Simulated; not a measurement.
Wurtzite CdS, relaxed (plane waves) with several semilocal functionals. Each gives its own volume and its own bulk modulus:

```csv
level,V0 (Å³/atom),bulk modulus (GPa),ln V0,ln B0
LDA,23.850,67.77,3.1718,4.2161
PBEsol-D3(BJ),24.003,66.03,3.1782,4.1901
r²SCAN,25.399,60.34,3.2347,4.1000
PBE,26.036,53.25,3.2595,3.9750
revPBE,26.817,48.45,3.2890,3.8805
RPBE,27.115,46.89,3.3001,3.8478
```

Task: Fit a straight line to ln B0 against ln V0. What does it predict for r²SCAN+rVV10, whose volume is 25.045 Å³/atom?

Result: With x = ln V0 and y = ln B0: means 3.23888 and 4.03492; Σ(Δx Δy) = -0.04227, Σ(Δx²) = 0.01488, so the slope is -2.84. At x = 3.2207 the line gives y = 4.03492 + (-2.84) × (3.2207 − 3.23888) = 4.0866, or 59.54 GPa. The run with r²SCAN+rVV10 gives 62.92 GPa, +5.7 % from the line. The rows used scatter about it by up to 5.5 %, while the largest value lies 45 % above the smallest. For comparison, PBE's own equation of state has B′ = 4.6, the slope −d ln B/d ln V at a fixed functional; the two needn't agree, since functionals also differ at one volume.

Measured: 60.7 GPa (measured, temperature not stated, not corrected to a static lattice, our sources range from 60.7 to 65.0; as tabulated in Toher et al. (2017), arXiv:1611.05714).

The program's density-functional and Hartree–Fock values are scalar-relativistic unless marked +SOC, with PAW data made under PBE.

The program is an electronic-structure code.
